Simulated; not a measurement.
# CHB (singlet): PBE, r2SCAN, PBE0, B3LYP, wB97M-V, B2PLYP, RKS PBE0 over vertical spin and charge gaps and displaced geometries, cc-pVTZ, part 2 of 3

Gaussian basis; cc-pVTZ, all electrons in the functionals, frozen cores in the correlation of double hybrids and RPA. The steps go on from the part before.

## 12. PBE0, displaced geometry v1

The input, in.yaml:

```yaml
crystal:
  periodic: [false, false, false]
  atoms:
    - {symbol: B, position_ang: [-0.001574, 0.090727, 0.791483]}
    - {symbol: C, position_ang: [-0.002407, -0.130793, -0.587290]}
    - {symbol: H, position_ang: [0.045557, 0.585423, -1.491120]}
basis:
  gaussian: {orbitals: cc-pVTZ}
magnetization: {spin_polarized: true, initial_magnetization: 0}
hamiltonian: {xc: {name: PBE0}}
output: {orbitals: {seedname: orbitals}}
```

Run with:

```bash
dft run in.yaml --threads 1 --pin off --events-out ev --progress --plain --max-ram 2393MiB
```

The log of the run, cut to the lines that bear on the results:

```text
Functional definition: PBE0
  name "PBE0"
  cite "Adamo & Barone, J. Chem. Phys. 110, 6158 (1999) doi:10.1063/1.478522"
  cite "Perdew, Burke & Ernzerhof, Phys. Rev. Lett. 77, 3865 (1996) doi:10.1103/PhysRevLett.77.3865"
  parent pbe
[...]
445 factors; their error is unknown
[...]
mean field -1721.15032748 eV, -63.2511078972 hartree, gradient 5.9e-6 eV, S^2 1.018381; 10 other end points of the search recorded, 0 dependent functions left out
reference -1721.15034908 eV, -63.2511086911 hartree; 6, 6 occupied and 68, 68 virtual orbitals, 445 factors
Total energy: -1721.15034908 eV, -63.2511086911 hartree
```

It took 7.5 s on 1 thread of Arm Neoverse V1, shared host.

From the report: ⟨S²⟩ of the determinant 1.018 (pure singlet: 0.00). The determinant of PBE0 (⟨S²⟩ 1.02) is far from a pure spin state, so its energy mixes those of several spin states; that is harmless only where they are near-degenerate.

From charge 0, singlet: +2.2 kcal/mol.

## 13. PBE0, displaced geometry v2

The input, in.yaml:

```yaml
crystal:
  periodic: [false, false, false]
  atoms:
    - {symbol: B, position_ang: [0.086833, 0.081213, 0.777599]}
    - {symbol: C, position_ang: [-0.078041, -0.115790, -0.578426]}
    - {symbol: H, position_ang: [-0.001420, 0.508692, -1.447823]}
basis:
  gaussian: {orbitals: cc-pVTZ}
magnetization: {spin_polarized: true, initial_magnetization: 0}
hamiltonian: {xc: {name: PBE0}}
output: {orbitals: {seedname: orbitals}}
```

The command is unchanged.

The log of the run, cut to the lines that bear on the results:

```text
Functional definition: PBE0
  name "PBE0"
  cite "Adamo & Barone, J. Chem. Phys. 110, 6158 (1999) doi:10.1063/1.478522"
  cite "Perdew, Burke & Ernzerhof, Phys. Rev. Lett. 77, 3865 (1996) doi:10.1103/PhysRevLett.77.3865"
  parent pbe
[...]
445 factors; their error is unknown
[...]
mean field -1721.25013076 eV, -63.2547756000 hartree, gradient 8.6e-6 eV, S^2 1.020671; 9 other end points of the search recorded, 0 dependent functions left out
reference -1721.25015238 eV, -63.2547763946 hartree; 6, 6 occupied and 68, 68 virtual orbitals, 445 factors
Total energy: -1721.25015238 eV, -63.2547763946 hartree
```

It took 9 s on 1 thread of Arm Neoverse V1, shared host.

From the report: ⟨S²⟩ of the determinant 1.021 (pure singlet: 0.00). The determinant of PBE0 (⟨S²⟩ 1.02) is far from a pure spin state, so its energy mixes those of several spin states; that is harmless only where they are near-degenerate.

From charge 0, singlet: -0.1 kcal/mol.

## 14. B3LYP, charge 0, singlet

The input, in.yaml:

```yaml
crystal:
  periodic: [false, false, false]
  atoms:
    - {symbol: B, position_ang: [0.000000, 0.084416, 0.783587]}
    - {symbol: C, position_ang: [0.000000, -0.120961, -0.584032]}
    - {symbol: H, position_ang: [0.000000, 0.535945, -1.445249]}
basis:
  gaussian: {orbitals: cc-pVTZ}
magnetization: {spin_polarized: true, initial_magnetization: 0}
hamiltonian: {xc: {name: B3LYP}}
```

Launched as before.

The log of the run, cut to the lines that bear on the results:

```text
Functional definition: B3LYP
  name "B3LYP"
  cite "Stephens, Devlin, Chabalowski & Frisch, J. Phys. Chem. 98, 11623 (1994) doi:10.1021/j100096a001"
  cite "Becke, Phys. Rev. A 38, 3098 (1988) doi:10.1103/PhysRevA.38.3098"
  cite "Lee, Yang & Parr, Phys. Rev. B 37, 785 (1988) doi:10.1103/PhysRevB.37.785"
  cite "Vosko, Wilk & Nusair, Can. J. Phys. 58, 1200 (1980) doi:10.1139/p80-159"
[...]
436 factors; their error is unknown
[...]
mean field -1723.82974616 eV, -63.3495747177 hartree, gradient 5.2e-6 eV, S^2 1.010752; 9 other end points of the search recorded, 0 dependent functions left out
reference -1723.82992637 eV, -63.3495813403 hartree; 6, 6 occupied and 68, 68 virtual orbitals, 436 factors
Total energy: -1723.82992637 eV, -63.3495813403 hartree
```

Run time: 7 s. Hardware: 1 thread of Arm Neoverse V1, shared host.

From the report: ⟨S²⟩ of the determinant 1.011 (pure singlet: 0.00). The determinant of B3LYP (⟨S²⟩ 1.01) is far from a pure spin state, so its energy mixes those of several spin states; that is harmless only where they are near-degenerate.

## 15. B3LYP, charge 1, doublet

Edit in.yaml of step 14 so:

```diff
@@ -8,3 +8,4 @@
   gaussian: {orbitals: cc-pVTZ}
-magnetization: {spin_polarized: true, initial_magnetization: 0}
+total_charge: 1
+magnetization: {spin_polarized: true, initial_magnetization: 1}
 hamiltonian: {xc: {name: B3LYP}}
```

Same command.

The log of the run, cut to the lines that bear on the results:

```text
Functional definition: B3LYP
  name "B3LYP"
  cite "Stephens, Devlin, Chabalowski & Frisch, J. Phys. Chem. 98, 11623 (1994) doi:10.1021/j100096a001"
  cite "Becke, Phys. Rev. A 38, 3098 (1988) doi:10.1103/PhysRevA.38.3098"
  cite "Lee, Yang & Parr, Phys. Rev. B 37, 785 (1988) doi:10.1103/PhysRevB.37.785"
  cite "Vosko, Wilk & Nusair, Can. J. Phys. 58, 1200 (1980) doi:10.1139/p80-159"
[...]
436 factors; their error is unknown
[...]
mean field -1713.89732000 eV, -62.9845647888 hartree, gradient 1.4e-5 eV, S^2 1.679913; 9 other end points of the search recorded, 0 dependent functions left out
reference -1713.89750075 eV, -62.9845714311 hartree; 6, 5 occupied and 68, 69 virtual orbitals, 436 factors
Total energy: -1713.89750075 eV, -62.9845714311 hartree
```

It took 5.5 s on 1 thread of Arm Neoverse V1, shared host.

From the report: ⟨S²⟩ of the determinant 1.680 (pure doublet: 0.75). The determinant of B3LYP (⟨S²⟩ 1.68) is far from a pure spin state, so its energy mixes those of several spin states; that is harmless only where they are near-degenerate.

From charge 0, singlet: +229.0 kcal/mol.

## 16. B3LYP, displaced geometry v1

The input, in.yaml:

```yaml
crystal:
  periodic: [false, false, false]
  atoms:
    - {symbol: B, position_ang: [-0.001574, 0.090727, 0.791483]}
    - {symbol: C, position_ang: [-0.002407, -0.130793, -0.587290]}
    - {symbol: H, position_ang: [0.045557, 0.585423, -1.491120]}
basis:
  gaussian: {orbitals: cc-pVTZ}
magnetization: {spin_polarized: true, initial_magnetization: 0}
hamiltonian: {xc: {name: B3LYP}}
```

The command is unchanged.

The log of the run, cut to the lines that bear on the results:

```text
Functional definition: B3LYP
  name "B3LYP"
  cite "Stephens, Devlin, Chabalowski & Frisch, J. Phys. Chem. 98, 11623 (1994) doi:10.1021/j100096a001"
  cite "Becke, Phys. Rev. A 38, 3098 (1988) doi:10.1103/PhysRevA.38.3098"
  cite "Lee, Yang & Parr, Phys. Rev. B 37, 785 (1988) doi:10.1103/PhysRevB.37.785"
  cite "Vosko, Wilk & Nusair, Can. J. Phys. 58, 1200 (1980) doi:10.1139/p80-159"
[...]
436 factors; their error is unknown
[...]
mean field -1723.73339236 eV, -63.3460337806 hartree, gradient 8.2e-6 eV, S^2 1.009715; 9 other end points of the search recorded, 0 dependent functions left out
reference -1723.73357398 eV, -63.3460404553 hartree; 6, 6 occupied and 68, 68 virtual orbitals, 436 factors
Total energy: -1723.73357398 eV, -63.3460404553 hartree
```

Wall time 7.5 s (1 thread of Arm Neoverse V1, shared host).

From the report: ⟨S²⟩ of the determinant 1.010 (pure singlet: 0.00). The determinant of B3LYP (⟨S²⟩ 1.01) is far from a pure spin state, so its energy mixes those of several spin states; that is harmless only where they are near-degenerate.

From charge 0, singlet: +2.2 kcal/mol.

## 17. B3LYP, displaced geometry v2

The input, in.yaml:

```yaml
crystal:
  periodic: [false, false, false]
  atoms:
    - {symbol: B, position_ang: [0.086833, 0.081213, 0.777599]}
    - {symbol: C, position_ang: [-0.078041, -0.115790, -0.578426]}
    - {symbol: H, position_ang: [-0.001420, 0.508692, -1.447823]}
basis:
  gaussian: {orbitals: cc-pVTZ}
magnetization: {spin_polarized: true, initial_magnetization: 0}
hamiltonian: {xc: {name: B3LYP}}
```

The command is unchanged.

The log of the run, cut to the lines that bear on the results:

```text
Functional definition: B3LYP
  name "B3LYP"
  cite "Stephens, Devlin, Chabalowski & Frisch, J. Phys. Chem. 98, 11623 (1994) doi:10.1021/j100096a001"
  cite "Becke, Phys. Rev. A 38, 3098 (1988) doi:10.1103/PhysRevA.38.3098"
  cite "Lee, Yang & Parr, Phys. Rev. B 37, 785 (1988) doi:10.1103/PhysRevB.37.785"
  cite "Vosko, Wilk & Nusair, Can. J. Phys. 58, 1200 (1980) doi:10.1139/p80-159"
[...]
436 factors; their error is unknown
[...]
mean field -1723.83376341 eV, -63.3497223489 hartree, gradient 6.1e-6 eV, S^2 1.011060; 9 other end points of the search recorded, 0 dependent functions left out
reference -1723.83394351 eV, -63.3497289676 hartree; 6, 6 occupied and 68, 68 virtual orbitals, 436 factors
Total energy: -1723.83394351 eV, -63.3497289676 hartree
```

Run time: 7 s. Hardware: 1 thread of Arm Neoverse V1, shared host.

From the report: ⟨S²⟩ of the determinant 1.011 (pure singlet: 0.00). The determinant of B3LYP (⟨S²⟩ 1.01) is far from a pure spin state, so its energy mixes those of several spin states; that is harmless only where they are near-degenerate.

From charge 0, singlet: -0.1 kcal/mol.

## 18. wB97M-V, charge 0, singlet

The input, in.yaml:

```yaml
crystal:
  periodic: [false, false, false]
  atoms:
    - {symbol: B, position_ang: [0.000000, 0.084416, 0.783587]}
    - {symbol: C, position_ang: [0.000000, -0.120961, -0.584032]}
    - {symbol: H, position_ang: [0.000000, 0.535945, -1.445249]}
basis:
  gaussian: {orbitals: cc-pVTZ}
magnetization: {spin_polarized: true, initial_magnetization: 0}
hamiltonian: {xc: {name: wB97M-V}}
output: {orbitals: {seedname: orbitals}}
```

The command is unchanged.

The log of the run, cut to the lines that bear on the results:

```text
Functional definition: wB97M-V
  name "wB97M-V"
  cite "Mardirossian & Head-Gordon, J. Chem. Phys. 144, 214110 (2016) doi:10.1063/1.4952647"
  cite "Becke, J. Chem. Phys. 107, 8554 (1997) doi:10.1063/1.475007"
  cite "Vydrov & Van Voorhis, J. Chem. Phys. 133, 244103 (2010) doi:10.1063/1.3521275"
  # Of w^i u^j: cxij and so on, Table III.
[...]
  gx(w, u) = 1 - cx + cx01*u + cx10*w
[...]
      + integral(e_c_pw_mod_opposite_spin*gos(b97_w_opposite, b97_u_opposite)) + vv10(b, c)
436 factors; their error is unknown
99 factors; integrals over basis functions are off by at most 2.7e-5 eV
[...]
mean field -1722.66676016 eV, -63.3068357705 hartree, gradient 4.9e-6 eV, S^2 1.014800; 9 other end points of the search recorded, 0 dependent functions left out
reference -1722.66679144 eV, -63.3068369199 hartree; 6, 6 occupied and 68, 68 virtual orbitals, 436 factors
Total energy: -1722.66679144 eV, -63.3068369199 hartree
```

Run time: 40 s. Hardware: 1 thread of Arm Neoverse V1, shared host.

From the report: ⟨S²⟩ of the determinant 1.015 (pure singlet: 0.00). The determinant of wB97M-V (⟨S²⟩ 1.01) is far from a pure spin state, so its energy mixes those of several spin states; that is harmless only where they are near-degenerate.

## 19. wB97M-V, charge 1, doublet

Edit in.yaml of step 18 so:

```diff
@@ -8,4 +8,5 @@
   gaussian: {orbitals: cc-pVTZ}
-magnetization: {spin_polarized: true, initial_magnetization: 0}
+total_charge: 1
+magnetization: {spin_polarized: true, initial_magnetization: 1}
 hamiltonian: {xc: {name: wB97M-V}}
-output: {orbitals: {seedname: orbitals}}
+output: {forces: true, orbitals: {seedname: orbitals}}
```

Same command.

The log of the run:

```text
Functional definition: wB97M-V
  name "wB97M-V"
  cite "Mardirossian & Head-Gordon, J. Chem. Phys. 144, 214110 (2016) doi:10.1063/1.4952647"
  cite "Becke, J. Chem. Phys. 107, 8554 (1997) doi:10.1063/1.475007"
  cite "Vydrov & Van Voorhis, J. Chem. Phys. 133, 244103 (2010) doi:10.1063/1.3521275"
  # Of w^i u^j: cxij and so on, Table III.
  parameter omega = 0.3/bohr
  parameter cx = 0.15
  parameter cx01 = 1.007
  parameter cx10 = 0.259
  parameter css00 = 0.443
  parameter css04 = -1.437
  parameter css10 = -4.535
  parameter css20 = -3.390
  parameter css43 = 4.278
  parameter cos00 = 1.000
  parameter cos10 = 1.358
  parameter cos20 = 2.924
  parameter cos21 = -8.812
  parameter cos60 = -1.390
  parameter cos61 = 9.142
  parameter b = 6.0
  parameter c = 0.01
  gx(w, u) = 1 - cx + cx01*u + cx10*w
  gss(w, u) = css00 + css04*u^4 + css10*w + css20*w^2 + css43*w^4*u^3
  gos(w, u) = cos00 + cos10*w + (cos20 + cos21*u)*w^2 + (cos60 + cos61*u)*w^6
  exchange = spin_sum(e_x_unif_sr(omega)*gx(b97_w, b97_u_x)) + cx*exact_x_sr(omega) + exact_x_lr(omega)
  correlation = spin_sum(e_c_pw_mod_same_spin*gss(b97_w, b97_u_same))
      + integral(e_c_pw_mod_opposite_spin*gos(b97_w_opposite, b97_u_opposite)) + vv10(b, c)
436 factors; their error is unknown
99 factors; integrals over basis functions are off by at most 2.7e-5 eV
mean field evaluation 1: about -1702.4543 eV, gradient 4.0e1 eV
mean field evaluation 2: about -1690.7248 eV, gradient 5.8e1 eV
mean field evaluation 4: about -1711.9723 eV, gradient 2.5e0 eV
mean field evaluation 8: about -1712.0748 eV, gradient 7.2e-1 eV
mean field evaluation 16: about -1712.9346 eV, gradient 1.1e-1 eV
mean field evaluation 32: about -1712.9347 eV, gradient 1.5e-2 eV
mean field evaluation 64: about -1712.4558 eV, gradient 9.4e-1 eV
mean field -1712.93468485 eV, -62.9491885995 hartree, gradient 5.8e-5 eV, S^2 1.678750; 7 other end points of the search recorded, 0 dependent functions left out
the calculation of the forces begins
reference -1712.93471707 eV, -62.9491897834 hartree; 6, 5 occupied and 68, 69 virtual orbitals, 436 factors
Total energy: -1712.93471707 eV, -62.9491897834 hartree
Atom 0 at     0.000000     0.084416     0.783587 Å, force     0.000000    -0.032069     3.260254 eV/Å
Atom 1 at     0.000000    -0.120961    -0.584032 Å, force     0.000000     0.478700    -2.759736 eV/Å
Atom 2 at     0.000000     0.535945    -1.445249 Å, force    -0.000000    -0.446632    -0.500518 eV/Å
Dipole moment:     0.000000     0.053184     0.168300 e Å
```

Run time: 19 s. Hardware: 1 thread of Arm Neoverse V1, shared host.

From the report: ⟨S²⟩ of the determinant 1.679 (pure doublet: 0.75). The determinant of wB97M-V (⟨S²⟩ 1.68) is far from a pure spin state, so its energy mixes those of several spin states; that is harmless only where they are near-degenerate.

From charge 0, singlet: +224.4 kcal/mol.

## 20. wB97M-V, displaced geometry v1

The input, in.yaml:

```yaml
crystal:
  periodic: [false, false, false]
  atoms:
    - {symbol: B, position_ang: [-0.001574, 0.090727, 0.791483]}
    - {symbol: C, position_ang: [-0.002407, -0.130793, -0.587290]}
    - {symbol: H, position_ang: [0.045557, 0.585423, -1.491120]}
basis:
  gaussian: {orbitals: cc-pVTZ}
magnetization: {spin_polarized: true, initial_magnetization: 0}
hamiltonian: {xc: {name: wB97M-V}}
output: {orbitals: {seedname: orbitals}}
```

Launched as before.

The log of the run, cut to the lines that bear on the results:

```text
Functional definition: wB97M-V
  name "wB97M-V"
  cite "Mardirossian & Head-Gordon, J. Chem. Phys. 144, 214110 (2016) doi:10.1063/1.4952647"
  cite "Becke, J. Chem. Phys. 107, 8554 (1997) doi:10.1063/1.475007"
  cite "Vydrov & Van Voorhis, J. Chem. Phys. 133, 244103 (2010) doi:10.1063/1.3521275"
  # Of w^i u^j: cxij and so on, Table III.
[...]
  gx(w, u) = 1 - cx + cx01*u + cx10*w
[...]
      + integral(e_c_pw_mod_opposite_spin*gos(b97_w_opposite, b97_u_opposite)) + vv10(b, c)
436 factors; their error is unknown
99 factors; integrals over basis functions are off by at most 2.8e-5 eV
[...]
mean field -1722.56013250 eV, -63.3029172761 hartree, gradient 4.5e-6 eV, S^2 1.013869; 9 other end points of the search recorded, 0 dependent functions left out
reference -1722.56016409 eV, -63.3029184372 hartree; 6, 6 occupied and 68, 68 virtual orbitals, 436 factors
Total energy: -1722.56016409 eV, -63.3029184372 hartree
```

It took 39 s on 1 thread of Arm Neoverse V1, shared host.

From the report: ⟨S²⟩ of the determinant 1.014 (pure singlet: 0.00). The determinant of wB97M-V (⟨S²⟩ 1.01) is far from a pure spin state, so its energy mixes those of several spin states; that is harmless only where they are near-degenerate.

From charge 0, singlet: +2.5 kcal/mol.

(Part 2 of 3 ends here.)
